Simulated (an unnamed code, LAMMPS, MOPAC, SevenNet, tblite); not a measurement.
## Elastic constant C44 of wurtzite CdS: levels of theory against measurement

Reference value: 15.3 GPa (measured, temperature not stated, no zero-point or thermal correction; as tabulated in Oses et al. (2018), arXiv:1811.08464).

```tsv
level (code)	value (GPa)	cell (Å³/atom)	difference (%)
ionic model grunwald2012 (rigid ions, LAMMPS)	17.6	24.71	+15.0
Stillinger–Weber CdTeZnSeHgS0.sw (LAMMPS)	39.0	24.83	+155
GFN1-xTB (tblite)	7.84	27.19	-49
PM7 semi-empirical Hartree-Fock (MOPAC)	26.7	25.81	+75
SevenNet-0	11.6	26.27	-24
LDA (unnamed code)	15.8	23.85	+3.3
PBE (unnamed code)	15.0	26.03	-2.0
PBEsol (unnamed code)	15.0	24.71	-2.0
r²SCAN (unnamed code)	14.8	25.40	-3.3
B3LYP (VWN-RPA form) (unnamed code)	16.8	26.63	+9.8
PBE0 (unnamed code)	16.4	25.44	+7.2
Hartree–Fock (unnamed code)	18.2	27.52	+19.0
```

Leaving aside Stillinger–Weber CdTeZnSeHgS0.sw (doubt noted below): The reference's temperature isn't stated, so close values are not ranked against it. Off by more than 25 %, or 35 % on the side where a correction would as a rule narrow the miss (bounds picked here): PM7 semi-empirical Hartree-Fock (MOPAC) (+75 %), GFN1-xTB (-49 %).

The measured value isn't corrected to a static lattice, so vibrations enter the comparison. A static lattice is as a rule stiffer than a warm one, by over a tenth in soft solids.  Stillinger–Weber CdTeZnSeHgS0.sw: the potential file covers more elements than this solid holds. GFN1-xTB, PM7 semi-empirical Hartree-Fock (MOPAC): the method was fitted mainly to molecules. GFN1-xTB, PM7 semi-empirical Hartree-Fock (MOPAC): the run uses a supercell at the zone centre in place of a k mesh. Each level is taken at its own relaxed cell. Cutoffs and k meshes differ between the levels. The unnamed code's density-functional and Hartree–Fock values are scalar-relativistic unless marked +SOC, with PAW data made under PBE.

Empirical potentials (Stillinger–Weber CdTeZnSeHgS0.sw, ionic model grunwald2012) are fitted to chosen data: where that held the value shown, agreement is built in, and what lay outside the fit can be far off. Machine-learned potentials (SevenNet-0) are trained on DFT data: a solid inside that data is no test of them.

Differences are worked out from the printed values.

The unnamed code is an electronic-structure program.
